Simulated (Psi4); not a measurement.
# C4H8 (isobutene) at CAM-B3LYP/6-31G(d) (spherical functions)

Aim: the energy change on altering one bond length of C4H8 (isobutene) at CAM-B3LYP/6-31G* (spherical functions), from 2 runs. 

The results are computed with Psi4 1.11.

1 further run of the same task is left out (set aside as unsound or not needed).

**What was measured.**

From NIST CCCBDB, for the gas: dipole moment 0.5 D.

The results are compared with them further down.

## Step 1: The system as given

The species is C4H8 (12 atoms), meant as a singlet with charge 0. SMILES: `C=C(C)C`. The shape is that of a PBE0-D4/def2-TZVP optimisation.

Bond lengths: C1–C2 1.329 Å, C2–C3 1.496 Å, C2–C4 1.496 Å, C1–H5 1.085 Å, C1–H6 1.085 Å, C3–H7 1.095 Å, C3–H8 1.091 Å, C3–H9 1.095 Å, C4–H10 1.095 Å, C4–H11 1.091 Å, C4–H12 1.095 Å. Some angles: C1–C2–C3 122.2°, C1–C2–C4 122.2°, C3–C2–C4 115.7°, C2–C1–H5 121.4°, C2–C1–H6 121.4°, C2–C3–H7 110.8°, C2–C3–H8 111.8°, C2–C3–H9 110.8°, C2–C4–H10 110.8°, C2–C4–H11 111.8°.

## Step 2: A single-point energy at CAM-B3LYP/6-31G(d) (spherical functions)

Contents of input.json:

```json
{
 "schema_name": "qcschema_input",
 "schema_version": 1,
 "molecule": {
  "schema_name": "qcschema_molecule",
  "schema_version": 2,
  "symbols": ["C", "C", "C", "C", "H", "H", "H", "H", "H", "H", "H", "H"],
  "geometry": [-1.08492956, 2.66731063, -0.47411339, -0.15138596, 0.37169023, -0.06610262, 0.1000799, -0.71010239, 2.53297, 0.71639517, -1.2965033, -2.1762653, -1.25757494, 3.43011748, -2.36850714, -1.70850139, 3.85838611, 1.07279752, -0.9763648, -2.46970197, 2.70289417, -0.56538716, 0.60148093, 3.97656958, 2.07233036, -1.18619999, 2.9421713, -0.33701376, -3.07811819, -2.18406987, 0.48055735, -0.39340318, -4.01362711, 2.71183258, -1.79497526, -1.94471715],
  "molecular_charge": 0,
  "molecular_multiplicity": 1,
  "fix_symmetry": "c1"
 },
 "driver": "energy",
 "model": {
  "method": "cam-b3lyp",
  "basis": "6-31G*"
 },
 "keywords": {
  "puream": true,
  "e_convergence": 1e-09,
  "d_convergence": 1e-08,
  "scf_type": "pk",
  "dft_radial_points": 99,
  "dft_spherical_points": 590,
  "scf_properties": ["LOWDIN_CHARGES", "MAYER_INDICES", "MULLIKEN_CHARGES"]
 }
}
```

Launch:

```
$ psi4 --qcschema input.json -n 1 --memory 1600MB
```

stdout:

```text
[...]
  Running in c1 symmetry.
[...]
  Nuclear repulsion =  120.176034527962145
[...]
  Multiplicity = 1
[...]
  Nalpha       = 16
  Nbeta        = 16
[...]
    Number of basis functions: 72
[...]
   @RKS iter   1:  -156.88010759276631   -5.16228e-01   9.02322e-03 ADIIS/DIIS
[...]
   @RKS iter  11:  -157.11754110233949   -8.81073e-13   2.49610e-09 DIIS
[...]
    Orbital Energies [Eh]
    ---------------------
    Doubly Occupied:
       1A    -10.256530     2A    -10.239502     3A    -10.239461
       4A    -10.228904     5A     -0.886069     6A     -0.769000
       7A     -0.753304     8A     -0.590656     9A     -0.517993
      10A     -0.508723    11A     -0.497751    12A     -0.447442
      13A     -0.430895    14A     -0.424023    15A     -0.396632
      16A     -0.297072
[...]
  @RKS Final Energy:  -157.11754110233949
   => Energetics <=
    Nuclear Repulsion Energy =            120.1760345279621447
    One-Electron Energy =                -447.6315267789431118
    Two-Electron Energy =                 187.9841222285469087
    DFT Exchange-Correlation Energy =     -17.6461710799054146
    Empirical Dispersion Energy =           0.0000000000000000
    VV10 Nonlocal Energy =                  0.0000000000000000
    Total Energy =                       -157.1175411023394872
[...]
 Multipole Moments:
 ------------------------------------------------------------------------------------
     Multipole            Electronic (a.u.)      Nuclear  (a.u.)        Total (a.u.)
 ------------------------------------------------------------------------------------
 L = 1.  Multiply by 2.5417464519 to convert [e a0] to [Debye]
 Dipole X            :         -0.4591197            0.5349890            0.0758693
 Dipole Y            :          1.1286469           -1.3155160           -0.1868691
 Dipole Z            :         -0.2006390            0.2338355            0.0331965
 Magnitude           :                                                    0.2043972
[...]
  Mulliken Charges: (a.u.)
   Center  Symbol    Alpha    Beta     Spin     Total
       1     C     3.19671  3.19671  0.00000 -0.39341
       2     C     2.88852  2.88852  0.00000  0.22296
       3     C     3.25058  3.25058  0.00000 -0.50117
       4     C     3.25058  3.25058  0.00000 -0.50117
       5     H     0.43533  0.43533  0.00000  0.12935
       6     H     0.43533  0.43533  0.00000  0.12935
       7     H     0.42405  0.42405  0.00000  0.15191
       8     H     0.42339  0.42339  0.00000  0.15322
       9     H     0.42404  0.42404  0.00000  0.15192
      10     H     0.42404  0.42404  0.00000  0.15191
      11     H     0.42339  0.42339  0.00000  0.15322
[...]
```

The result, in JSON:

```text
{
 "driver": "energy",
 "model": {
  "method": "cam-b3lyp",
  "basis": "6-31G*"
 },
 "success": true,
 "return_result": -157.1175411023395,
 "properties": {
  "calcinfo_nbasis": 72,
  "calcinfo_nmo": 72,
  "calcinfo_nalpha": 16,
  "calcinfo_nbeta": 16,
  "calcinfo_natom": 12,
  "nuclear_repulsion_energy": 120.17603452796214,
  "return_energy": -157.1175411023395,
  "scf_one_electron_energy": -447.6315267789431,
  "scf_two_electron_energy": 187.9841222285469,
  "scf_xc_energy": -17.646171079905415,
  "scf_dipole_moment": [0.07586928272786753, -0.18686911213193325, 0.0331965000593506],
  "scf_total_energy": -157.1175411023395,
  "scf_iterations": 11
 }
}
```

It took 25 s on 1 thread of Intel Xeon Platinum 8375C at 2.90GHz (Ice Lake), shared host; peak memory 0.95 GiB.

## Step 3: The distorted shape: energy and forces at CAM-B3LYP/6-31G(d) (spherical functions)

Contents of c4h8.json:

```json
{
  "schema_name": "qcschema_input",
  "schema_version": 1,
  "molecule": {
    "schema_name": "qcschema_molecule",
    "schema_version": 2,
    "symbols": ["C", "C", "C", "C", "H", "H", "H", "H", "H", "H", "H", "H"],
    "geometry": [-1.34527146, 3.16778381, 0.15895431, -0.41172786, 0.87216341, 0.56696508, -0.160262, -0.20962921, 3.1660377, 0.71639517, -1.2965033, -2.1762653, -1.51791684, 3.93059065, -1.73543944, -1.96884329, 4.35885929, 1.70586522, -1.2367067, -1.96922879, 3.33596187, -0.82572906, 1.10195411, 4.60963728, 1.81198846, -0.68572681, 3.575239, -0.33701376, -3.07811819, -2.18406987, 0.48055735, -0.39340318, -4.01362711, 2.71183258, -1.79497526, -1.94471715],
    "molecular_charge": 0,
    "molecular_multiplicity": 1,
    "fix_symmetry": "c1"
  },
  "driver": "gradient",
  "model": {
    "method": "cam-b3lyp",
    "basis": "6-31G*"
  },
  "keywords": {
    "puream": true,
    "e_convergence": 1e-09,
    "d_convergence": 1e-08,
    "scf_type": "pk",
    "dft_radial_points": 99,
    "dft_spherical_points": 590
  }
}
```

Launch:

```
$ psi4 --qcschema c4h8.json -n 1 --memory 1600MB
```

stdout, cut to the lines that bear on the results:

```text
[...]
  Running in c1 symmetry.
[...]
  Nuclear repulsion =  112.906156014008047
[...]
  Multiplicity = 1
[...]
  Nalpha       = 16
  Nbeta        = 16
[...]
    Number of basis functions: 72
[...]
   @RKS iter   1:  -156.85159136725730   -9.17106e-01   8.55795e-03 ADIIS/DIIS
[...]
   @RKS iter  11:  -157.06236153841201   -4.77485e-12   5.61294e-09 DIIS
[...]
    Orbital Energies [Eh]
    ---------------------
    Doubly Occupied:
       1A    -10.281932     2A    -10.262592     3A    -10.243548
       4A    -10.235061     5A     -0.860864     6A     -0.758137
       7A     -0.750097     8A     -0.587390     9A     -0.511432
      10A     -0.488855    11A     -0.480136    12A     -0.450459
      13A     -0.449312    14A     -0.424110    15A     -0.351123
      16A     -0.305119
[...]
  @RKS Final Energy:  -157.06236153841201
   => Energetics <=
    Nuclear Repulsion Energy =            112.9061560140080474
    One-Electron Energy =                -433.1397606864963450
    Two-Electron Energy =                 180.7095579251698894
    DFT Exchange-Correlation Energy =     -17.5383147910935833
    Empirical Dispersion Energy =           0.0000000000000000
    VV10 Nonlocal Energy =                  0.0000000000000000
    Total Energy =                       -157.0623615384120058
[...]
 Multipole Moments:
[...]
  -Total Gradient:
     Atom            X                  Y                   Z
    ------   -----------------  -----------------  -----------------
       1       -0.005316423868     0.010035202870     0.014719853668
       2       -0.020033931833     0.037883566698     0.051586066542
       3       -0.005314775783     0.011308696809     0.007186726270
       4        0.019084912753    -0.035667779242    -0.051856481662
       5        0.000709801928    -0.001765090205     0.000250181866
       6        0.000152655416    -0.000052315343    -0.001970290891
       7        0.000520483498     0.000625142496    -0.001053148523
       8        0.001091094036    -0.002551558558    -0.000219058254
       9       -0.000657686168     0.000123216605    -0.001140298856
      10        0.004892231381    -0.005478764584    -0.006415875577
      11        0.003501592682    -0.007500423180    -0.004394405107
      12        0.001370043579    -0.006959953518    -0.006692915856
[...]
```

Run time: 32 s. Hardware: 1 thread of Intel Xeon Platinum 8375C at 2.90GHz (Ice Lake), shared host; peak memory 0.94 GiB.

## Step 4: Outcome

At CAM-B3LYP/6-31G* (spherical functions):

| quantity | value |
| --- | --- |
| first shape: total energy | -157.11754 Eh |
| first shape: dipole moment | 0.52 D |
| first shape: HOMO energy | -8.08 eV |
| first shape: LUMO energy | 2.37 eV |
| first shape: HOMO–LUMO gap | 10.45 eV |
| distorted shape: total energy | -157.06236 Eh |
| distorted shape: dipole moment | 0.45 D |
| distorted shape: HOMO energy | -8.30 eV |
| distorted shape: LUMO energy | 2.42 eV |
| distorted shape: HOMO–LUMO gap | 10.72 eV |
| distorted shape: largest force on an atom | 3.449 eV/Å |
| energy change with the C2–C4 bond stretched from 1.496 to 1.944 Å | 1.502 eV |

In words: With the C2–C4 bond stretched from 1.496 to 1.944 Å the energy rises by 1.50 eV (145 kJ/mol). The first shape isn't relaxed at this level, so the change isn't measured from a minimum. Mulliken charges (first shape) run from -0.50 on C3 to +0.22 on C2; they depend strongly on the basis. The measured dipole moment is 0.50 D (NIST CCCBDB); the computed value is 0.02 D (4 %) too high.
